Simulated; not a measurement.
**CHAl (triplet): trial inputs and their diagnosis at scale of all distances = 1.000**

3 inputs are run for CHAl (triplet) as typed; the log has to tell whether the result can be used and what must change.

The runs use an electronic-structure code, Gaussian basis; the settings change from run to run.

17 further runs of the same task are left out: 17 that didn't finish.

## Step 1: The system

The geometry derives from a PBE0/def2-TZVP stationary point (not a proven minimum). All distances are scaled together.

3 atoms, charge 0, spin multiplicity 3.

Atoms are counted from 1 here; the program's logs count them from 0.

Bond lengths: Al1–C2 1.916 Å, Al1–H3 1.601 Å. Angles: C2–Al1–H3 180.0°.

## Step 2: Try 1

Input file in.yaml:

```yaml
crystal:
  periodic: [false, false, false]
  atoms:
    - {symbol: Al, position_ang: [0.000000, 0.000000, 0.105100]}
    - {symbol: C, position_ang: [0.000000, 0.000000, -1.811100]}
    - {symbol: H, position_ang: [0.000000, 0.000000, 1.706000]}
basis:
  gaussian: {orbitals: 6-31G}
magnetization: {spin_polarized: false, initial_magnetization: 2}
hamiltonian: {xc: {name: r2SCAN}}
correlation: {method: ccsd_t, frozen_orbitals: {Al: 0}}
```

Started as:

```
dft run in.yaml --threads 1 --pin off --events-out ev --progress --plain --max-ram 2393MiB
```

The log of the run:

```text
Functional definition: r2SCAN
  name "r2SCAN"
  cite "Furness, Kaplan, Ning, Perdew & Sun, J. Phys. Chem. Lett. 11, 8208 (2020) doi:10.1021/acs.jpclett.0c02405"
  cite "Furness, Kaplan, Ning, Perdew & Sun, J. Phys. Chem. Lett. 11, 9248 (2020) doi:10.1021/acs.jpclett.0c03077"
  parent r2scan
  parameter k0 = 0.174
  parameter k1 = 0.065
  parameter a1 = 4.9479
  exchange = r2scan_x(k0 = k0, k1 = k1, a1 = a1)
  correlation = r2scan_c
Error: "frozen_orbitals" has no count for C
```

Wall time 1.1 s (1 thread of Intel Xeon at 2.50GHz, shared host).

Diagnosis: The run was refused. The frozen-orbital counts are incomplete or too large. To mend it, leave frozen_orbitals out, or give each element a count that its core has.

## Step 3: Try 2

Input file in.yaml:

```yaml
crystal:
  periodic: [false, false, false]
  atoms:
    - {symbol: Al, position_ang: [0.000000, 0.000000, 0.105100]}
    - {symbol: C, position_ang: [0.000000, 0.000000, -1.811100]}
    - {symbol: H, position_ang: [0.000000, 0.000000, 1.706000]}
basis:
  gaussian: {orbitals: aug-cc-pVDZ}
correlation: {method: fic_mrcisd_q, electrons: outside_noble_gas, active_space: {window: {electrons: 4, orbitals: 4}}}
magnetization: {spin_polarized: true, initial_magnetization: 2}
```

Launched as before.

The log of the run:

```text
Error: invalid value for `correlation.active_space`: it starts from restricted Hartree–Fock orbitals; set hamiltonian.xc: hf without magnetization.spin_polarized
```

Wall time 0.1 s (1 thread of Intel Xeon at 2.50GHz, shared host).

**Diagnosis.** The run was refused. An active space is asked on unrestricted orbitals. To mend it, drop spin_polarized: true.

## Step 4: Try 3

Input file in.yaml:

```yaml
crystal:
  periodic: [false, false, false]
  atoms:
    - {symbol: Al, position_ang: [0.000000, 0.000000, 0.198607]}
    - {symbol: C, position_ang: [0.000000, 0.000000, -3.422436]}
    - {symbol: H, position_ang: [0.000000, 0.000000, 3.223828]}
basis:
  gaussian: {orbitals: 6-31G}
magnetization: {spin_polarized: true, initial_magnetization: 2}
hamiltonian: {pseudopotentials: {relativity: scalar}}
correlation: {method: ccsd_t, electrons: all}
```

The command is unchanged.

The log of the run, shortened:

```text
Functional definition: HF
  name "HF"
  cite "Fock, Z. Phys. 61, 126 (1930) doi:10.1007/BF01340294"
  parent pbe
[...]
297 factors; integrals over basis functions are off by at most 2.4e-4 eV
[...]
mean field -7631.56062917 eV, -280.4546802643 hartree, gradient 2.4e-6 eV, S^2 2.813418; 53 other end points of the search recorded, 0 dependent functions left out
determinant -7631.56062917 eV, -280.4546802643 hartree, with singles and doubles -7633.83209264 eV, -280.5381550074 hartree
determinant -7631.45400914 eV, -280.4507620508 hartree, with singles and doubles -7633.73910357 eV, -280.5347377219 hartree
determinant -7631.37180828 eV, -280.4477412246 hartree, with singles and doubles -7633.73668369 eV, -280.5346487931 hartree
determinant -7631.22581931 eV, -280.4423762290 hartree, with singles and doubles -7633.21197554 eV, -280.5153661243 hartree
[...]
determinant -7631.45400914 eV, -280.4507620508 hartree, with singles and doubles -7633.92695674 eV, -280.5416411986 hartree
determinant -7631.37180828 eV, -280.4477412246 hartree, with singles and doubles -7633.80736963 eV, -280.5372464534 hartree
determinant -7631.19606032 eV, -280.4412826061 hartree, with singles and doubles -7633.78219319 eV, -280.5363212363 hartree
determinant -7630.66410751 eV, -280.4217337012 hartree, with singles and doubles -7633.80534306 eV, -280.5371719784 hartree
determinant -7630.73887474 eV, -280.4244813460 hartree, with singles and doubles -7633.94770875 eV, -280.5424038209 hartree
reference -7631.56062917 eV, -280.4546802643 hartree; 11, 9 occupied and 13, 15 virtual orbitals, 297 factors
second order -1.36761403 eV of doubles, -0.00000000 eV of singles
cycle   1  -2.39830731 eV  change    7.9e-7 eV  update   5.4e-6
[...]
cycle   5  -2.39827235 eV  change    7.8e-6 eV  update   1.9e-6
perturbative correction -0.05548707 eV, -0.0020391123 hartree
Total energy: -7634.01438859 eV, -280.5448542599 hartree
Relativity: scalar
```

Run time: 61 s. Hardware: 1 thread of Intel Xeon at 2.50GHz, shared host.

What is wrong: The run converged, which proves nothing about the input. The coordinates are scaled by the bohr-ångström factor. The shortest distance is 3.03 Å, against 1.60 Å in the geometry of step 1. Its energy belongs to another geometry. Fix: restore the coordinates in ångström.

## Step 5: How the runs ended

```tsv
try	level	ended	cause	time
1	CCSD(T)/6-31G	refused	the frozen-orbital counts are incomplete or too large	1.1 s
2	MRCISD+Q(4,4)/aug-cc-pVDZ	refused	an active space is asked on unrestricted orbitals	0.1 s
3	CCSD(T) on UHF/6-31G	converged	the coordinates are scaled by the bohr-ångström factor	61 s
```

2 refused, 1 converged. The input that converges on a wrong geometry or spin is the dangerous one: no error points at it, so geometry and ⟨S²⟩ have to be checked.
